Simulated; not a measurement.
# MgHO (doublet): one geometry, many settings at scale of all distances = 2.387, part 2 of 2

Gaussian basis; the settings change from run to run.

## 8. MP2 on UHF/6-31G*

in.yaml reads:

```yaml
crystal:
  periodic: [false, false, false]
  atoms:
    - {symbol: O, position_ang: [0.000000, 0.000000, 0.652844]}
    - {symbol: Mg, position_ang: [0.000000, 0.000000, -3.568088]}
    - {symbol: H, position_ang: [0.000000, 0.000000, 2.915243]}
basis:
  gaussian: {orbitals: "6-31G*"}
magnetization: {spin_polarized: true, initial_magnetization: 1}
correlation: {method: mp2, electrons: all}
scf: {lower_state_search: full}
```

Run with:

```bash
dft run in.yaml --threads 1 --pin off --events-out ev --progress --plain --max-ram 2393MiB
```

The program printed, shortened:

```text
Functional definition: HF
  name "HF"
  cite "Fock, Z. Phys. 61, 126 (1930) doi:10.1007/BF01340294"
  parent pbe
[...]
297 factors; integrals over basis functions are off by at most 3.6e-4 eV
[...]
mean field -7479.81500965 eV, -274.8781316040 hartree, gradient 5.6e-6 eV, S^2 1.721975; 33 other end points of the search recorded, 0 dependent functions left out
reference -7479.81500965 eV, -274.8781316040 hartree; 11, 10 occupied and 25, 26 virtual orbitals, 297 factors
second order -3.48980680 eV of doubles, -0.00000000 eV of singles
Total energy: -7483.30481645 eV, -275.0063796384 hartree
```

Wall time 2.6 s (1 thread of Arm Neoverse V1, shared host).

From the report: ⟨S²⟩ of the determinant 1.722 (pure doublet: 0.75). The determinant is far from a pure spin state, so its energy mixes those of several spin states (harmless only where they are near-degenerate, as at dissociation).

## 9. BCCD(T) on ROHF/STO-3G

in.yaml reads:

```yaml
crystal:
  periodic: [false, false, false]
  atoms:
    - {symbol: O, position_ang: [0.000000, 0.000000, 0.652844]}
    - {symbol: Mg, position_ang: [0.000000, 0.000000, -3.568088]}
    - {symbol: H, position_ang: [0.000000, 0.000000, 2.915243]}
basis:
  gaussian: {orbitals: STO-3G}
magnetization: {spin_polarized: false, initial_magnetization: 1}
correlation: {method: bccd_t, electrons: outside_noble_gas, diis_vectors: 4}
```

The command is unchanged.

The program printed:

```text
Functional definition: HF
  name "HF"
  cite "Fock, Z. Phys. 61, 126 (1930) doi:10.1007/BF01340294"
  parent pbe
  exchange = exact_x
  correlation = 0
158 factors; integrals over basis functions are off by at most 5.9e-5 eV
mean field evaluation 1: about -7343.3712 eV, gradient 1.9e1 eV
mean field evaluation 2: about -7343.3860 eV, gradient 1.9e1 eV
mean field evaluation 4: about -7353.2081 eV, gradient 1.6e1 eV
mean field evaluation 8: about -7377.9216 eV, gradient 4.3e0 eV
mean field evaluation 16: about -7377.9866 eV, gradient 3.7e-2 eV
mean field evaluation 32: about -7377.8852 eV, gradient 1.3e0 eV
mean field evaluation 64: about -7377.9318 eV, gradient 2.6e-7 eV
mean field evaluation 96: about -7377.9849 eV, gradient 6.7e-2 eV
mean field evaluation 128: about -7360.0917 eV, gradient 8.9e0 eV
mean field evaluation 160: about -7377.9318 eV, gradient 1.6e-3 eV
mean field evaluation 192: about -7362.3492 eV, gradient 5.6e0 eV
mean field evaluation 224: about -7370.2480 eV, gradient 1.5e-1 eV
mean field evaluation 256: about -7365.1223 eV, gradient 1.2e0 eV
mean field evaluation 288: about -7364.2580 eV, gradient 2.3e-1 eV
mean field evaluation 320: about -7362.3794 eV, gradient 3.8e-2 eV
mean field evaluation 352: about -7362.3762 eV, gradient 5.1e-2 eV
mean field evaluation 384: about -7363.8349 eV, gradient 6.2e0 eV
mean field evaluation 416: about -7361.0647 eV, gradient 8.4e-1 eV
mean field evaluation 448: about -7361.0328 eV, gradient 4.4e-1 eV
mean field -7377.98656661 eV, -271.1360053441 hartree, gradient 3.5e-6 eV, S^2 0.750000; 10 other end points of the search recorded, 0 dependent functions left out
mean field evaluation 480: about -7344.8567 eV, gradient 1.7e1 eV
mean field evaluation 512: about -7342.3062 eV, gradient 1.5e1 eV
mean field evaluation 544: about -7381.8833 eV, gradient 1.9e-1 eV
mean field evaluation 576: about -7381.8838 eV, gradient 3.3e-2 eV
mean field evaluation 608: about -7375.5354 eV, gradient 3.3e0 eV
mean field evaluation 640: about -7375.6562 eV, gradient 6.2e-2 eV
mean field evaluation 672: about -7381.7872 eV, gradient 1.2e-4 eV
mean field evaluation 704: about -7381.8229 eV, gradient 3.9e-2 eV
mean field evaluation 736: about -7373.3810 eV, gradient 3.5e0 eV
determinant -7377.98656661 eV, -271.1360053441 hartree, with singles and doubles -7380.31366446 eV, -271.2215246128 hartree
determinant -7377.93181957 eV, -271.1339934274 hartree, with singles and doubles -7380.18723317 eV, -271.2168783486 hartree
determinant -7375.40670449 eV, -271.0411971599 hartree, with singles and doubles -7381.61588767 eV, -271.2693804329 hartree
determinant -7375.40670449 eV, -271.0411971599 hartree, with singles and doubles -7382.94717805 eV, -271.3183044519 hartree
determinant -7375.38591734 eV, -271.0404332461 hartree, with singles and doubles -7381.62145470 eV, -271.2695850175 hartree
determinant -7375.38591734 eV, -271.0404332461 hartree, with singles and doubles -7382.94788544 eV, -271.3183304482 hartree
unrestricted determinant -7381.88386518 eV, -271.2792284246 hartree, S^2 1.7306
6 core orbitals not correlated: weight in the atoms' cores, before any rotation towards them, 1.000 or more for the frozen orbitals, at most 0.000 for the correlated occupied ones
reference -7375.40670449 eV, -271.0411971599 hartree; 5, 4 occupied and 4, 5 virtual orbitals, 158 factors
second order -4.24159675 eV of doubles, -0.02364477 eV of singles
cycle   1  -7.74808256 eV  change   -2.1e-1 eV  update   2.2e-2
cycle   2  -7.57691098 eV  change    1.7e-1 eV  update   1.3e-2
cycle   3  -7.55223486 eV  change    2.5e-2 eV  update   7.5e-3
cycle   4  -7.54714408 eV  change    5.1e-3 eV  update   7.1e-3
cycle   5  -7.58252156 eV  change   -3.5e-2 eV  update   5.9e-3
cycle   6  -7.56804014 eV  change    1.4e-2 eV  update   2.8e-3
cycle   7  -7.57146427 eV  change   -3.4e-3 eV  update   2.2e-3
cycle   8  -7.56951256 eV  change    2.0e-3 eV  update   1.7e-3
cycle   9  -7.57242822 eV  change   -2.9e-3 eV  update   1.5e-3
cycle  10  -7.57058394 eV  change    1.8e-3 eV  update   1.4e-3
cycle  11  -7.57022564 eV  change    3.6e-4 eV  update   1.4e-3
cycle  12  -7.57032192 eV  change   -9.6e-5 eV  update   1.3e-3
cycle  13  -7.56972649 eV  change    6.0e-4 eV  update   1.3e-3
cycle  14  -7.57019704 eV  change   -4.7e-4 eV  update   1.3e-3
cycle  15  -7.56772580 eV  change    2.5e-3 eV  update   1.1e-3
cycle  16  -7.55832301 eV  change    9.4e-3 eV  update   1.1e-3
cycle  17  -7.55807162 eV  change    2.5e-4 eV  update   9.2e-4
cycle  18  -7.55225006 eV  change    5.8e-3 eV  update   6.2e-4
cycle  19  -7.54684512 eV  change    5.4e-3 eV  update   6.0e-4
cycle  20  -7.54776986 eV  change   -9.2e-4 eV  update   4.1e-4
cycle  21  -7.54440592 eV  change    3.4e-3 eV  update   2.7e-4
cycle  22  -7.54312936 eV  change    1.3e-3 eV  update   1.5e-4
cycle  23  -7.54291416 eV  change    2.2e-4 eV  update   9.1e-5
cycle  24  -7.54268031 eV  change    2.3e-4 eV  update   5.4e-5
cycle  25  -7.54265234 eV  change    2.8e-5 eV  update   4.4e-5
cycle  26  -7.54263539 eV  change    1.7e-5 eV  update   3.9e-5
cycle  27  -7.54261000 eV  change    2.5e-5 eV  update   3.6e-5
cycle  28  -7.54240664 eV  change    2.0e-4 eV  update   3.1e-5
cycle  29  -7.54215372 eV  change    2.5e-4 eV  update   2.5e-5
cycle  30  -7.54180010 eV  change    3.5e-4 eV  update   2.1e-5
cycle  31  -7.54167056 eV  change    1.3e-4 eV  update   1.5e-5
cycle  32  -7.54158557 eV  change    8.5e-5 eV  update   1.2e-5
cycle  33  -7.54155696 eV  change    2.9e-5 eV  update   8.2e-6
cycle  34  -7.54154820 eV  change    8.8e-6 eV  update   6.4e-6
cycle  35  -7.54155680 eV  change   -8.6e-6 eV  update   3.8e-6
cycle  36  -7.54156196 eV  change   -5.2e-6 eV  update   2.9e-6
cycle  37  -7.54155700 eV  change    5.0e-6 eV  update   2.4e-6
cycle  38  -7.54154999 eV  change    7.0e-6 eV  update   2.1e-6
cycle  39  -7.54154137 eV  change    8.6e-6 eV  update   2.0e-6
cycle  40  -7.54153792 eV  change    3.4e-6 eV  update   1.9e-6
cycle  41  -7.54153007 eV  change    7.8e-6 eV  update   1.8e-6
cycle  42  -7.54152168 eV  change    8.4e-6 eV  update   1.6e-6
cycle  43  -7.54150930 eV  change    1.2e-5 eV  update   1.4e-6
cycle  44  -7.54150664 eV  change    2.7e-6 eV  update   1.0e-6
perturbative correction -0.00010474 eV, -0.0000038490 hartree
WARN: these amplitudes may be one of several solutions (largest doubles amplitude 0.51, level shift 15.00 eV)
Total energy: -7382.94831587 eV, -271.3183462662 hartree
```

Wall time 1.4 s (1 thread of Arm Neoverse V1, shared host).

From the report: correlation -7.5416 eV; largest double amplitude 0.51. The report flags that the cluster equations may have other roots.

## 10. HF/6-31G

in.yaml reads:

```yaml
crystal:
  periodic: [false, false, false]
  atoms:
    - {symbol: O, position_ang: [0.000000, 0.000000, 0.652844]}
    - {symbol: Mg, position_ang: [0.000000, 0.000000, -3.568088]}
    - {symbol: H, position_ang: [0.000000, 0.000000, 2.915243]}
basis:
  gaussian: {orbitals: 6-31G}
magnetization: {spin_polarized: true, initial_magnetization: 1}
hamiltonian: {xc: hf}
accuracy: high
output: {forces: true, orbitals: {seedname: orbitals}}
```

Same command.

The program printed, shortened:

```text
Functional definition: HF
  name "HF"
  cite "Fock, Z. Phys. 61, 126 (1930) doi:10.1007/BF01340294"
  parent pbe
[...]
434 factors; integrals over basis functions are off by at most 2.8e-9 eV
[...]
mean field -7479.70646996 eV, -274.8741428440 hartree, gradient 8.6e-9 eV, S^2 1.719352; 8 other end points of the search recorded, 0 dependent functions left out
[...]
reference -7479.70646996 eV, -274.8741428440 hartree; 11, 10 occupied and 13, 14 virtual orbitals, 434 factors
Total energy: -7479.70646996 eV, -274.8741428440 hartree
Atom 0 at     0.000000     0.000000     0.652844 Å, force     0.000000    -0.000000     0.060772 eV/Å
Atom 1 at     0.000000     0.000000    -3.568088 Å, force    -0.000000     0.000000    -0.016026 eV/Å
Atom 2 at     0.000000     0.000000     2.915243 Å, force     0.000000    -0.000000    -0.044746 eV/Å
Dipole moment:    -0.000000    -0.000000     0.020914 e Å
```

Wall time 0.88 s (1 thread of Arm Neoverse V1, shared host).

From the report: ⟨S²⟩ of the determinant 1.719 (pure doublet: 0.75). The determinant is far from a pure spin state, so its energy mixes those of several spin states (harmless only where they are near-degenerate, as at dissociation).

## 11. All runs side by side

Where basis and cores are those of an earlier FCI/6-31G run (-7482.3377 eV), and the state is the same kind, the miss against it is given. † marks a result that the program doubts.

| level | correlated | functions | energy (eV) | from FCI (meV) | time |
| --- | --- | --- | --- | --- | --- |
| CASSCF(1,2)/def2-SVP (beside a point charge) |  | 37 | -7473.1215 |  | 1.9 s |
| MP2 on UHF/6-31G | outside noble gas | 24 | -7481.5879 | 749.8 | 1.3 s |
| CCSDT(Q)/B on UHF/6-31G | outside noble gas | 24 | -7482.3375 | 0.2 | 3.8 s |
| CCSD(T) on ROHF/6-31G † | valence | 24 | -7482.3972 |  | 5.5 s |
| BCCD(T) on ROHF/6-31G † | all | 24 | -7479.9649 |  | 12 s |
| CISDT/6-31G | outside noble gas | 24 | -7482.1724 | 165.3 | 6 s |
| MP2 on UHF/6-31G* | all | 36 | -7483.3048 |  | 2.6 s |
| BCCD(T) on ROHF/STO-3G † | outside noble gas | 15 | -7382.9483 |  | 1.4 s |
| HF/6-31G |  | 24 | -7479.7065 | 2631.2 | 0.88 s |

## 12. Summary of results

This closing draws on all 2 parts.

| quantity | value |
| --- | --- |
| runs | 9 |
| quickest | HF/6-31G, 0.88 s |
| slowest | BCCD(T) on ROHF/6-31G †, 12 s |

In words: Total energies in different bases, with other cores or another treatment of relativity can't be set against each other. BCCD(T) on ROHF/6-31G † took 14 times as long as HF/6-31G; the jobs differ in more than the method. Among the correlated runs with a miss given, it spans +0 to +750 meV. Hartree-Fock, CASSCF and CASCI lack dynamic correlation by design.
